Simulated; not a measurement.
MoS₂ in space group P6_3/mmc (No. 194; Mo on 2c, S on 4f), PBE (plane waves, PAW), all energies at zero smearing, with the estimated change up to a 700 eV cutoff added, with one set of potentials and settings (totals compare only within such a set). Cell of 6 atoms (2 Mo, 4 S): -13525.645 eV.

| element | reference phase | E (eV/atom) |
|---|---|---|
| Mo | Im-3m, 1 atoms in the cell | -4956.0212 |
| S | Fddd, 32 atoms in the cell | -902.0599 |

Formation energy per atom, worked out: (-13525.645 − 2×(-4956.0212) − 4×(-902.0599))/6 = -0.894 eV/atom (-86 kJ per mol of atoms), at 0 K, without zero-point energy or fitted corrections.

Measured, for comparison: ΔH_f (eV/atom) -0.95 [room temperature; 298 K; sources disagree; as given in Amanda Wang, Ryan Kingsbury, Matthew McDermott et al., Scientific Reports (2021), doi:10.1038/s41598-021-94550-5] against -0.89. The calculation is for a static lattice.

The cell was relaxed with PBE under the symmetry of its start. The run is not spin-polarised. The volume lies over 15 % above that of the usual cell of this phase: another minimum, or an error of the functional. A crystal of weakly bound layers computed without a dispersion correction: the cell and the soft elastic constants depend strongly on that. The references are the lowest solids computed at this level, not always the standard phases.

Potentials: the later of the program's two PAW sets.
